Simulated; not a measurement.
According to HSE06 in a plane-wave PAW code, ZnCu2SnSe4 in the tetragonal phase (I-4; Pearson symbol tI16) relaxes to a = 5.735 Å, c = 11.421 Å. Cu on 2a has 4 nearest neighbours from 2.45 Å (tetrahedral); Cu on 2c has 4 nearest neighbours from 2.44 Å (tetrahedral); Zn has 4 nearest neighbours from 2.47 Å (tetrahedral); Sn has 4 nearest neighbours from 2.56 Å (tetrahedral).

The Kohn–Sham gap is 0.87 eV (direct). The valence maximum lies at Γ and the conduction minimum at Γ.

An equation-of-state fit gives a bulk modulus of 59.3 GPa. Bader charges are Cu +0.39, Zn +0.83, Sn +1.28, Se -0.72 e.

Measured, for comparison: c (Å) 11.360 [temperature not stated; as given in Sergiy Zamulko, Kristian Berland, Clas Persson, physica status solidi (a) (2018), arXiv:1806.03524] against 11.421. The calculation is for a static lattice.

The cell was relaxed with HSE06 under the symmetry of its start. The run is not spin-polarised. The hybrid was solved on a coarse mesh, the path and, where they were found, the r²SCAN edge points; its band edges are the extreme levels among these. Spin–orbit coupling is left out wherever it is not named.

Potentials: the later of the program's two PAW sets.
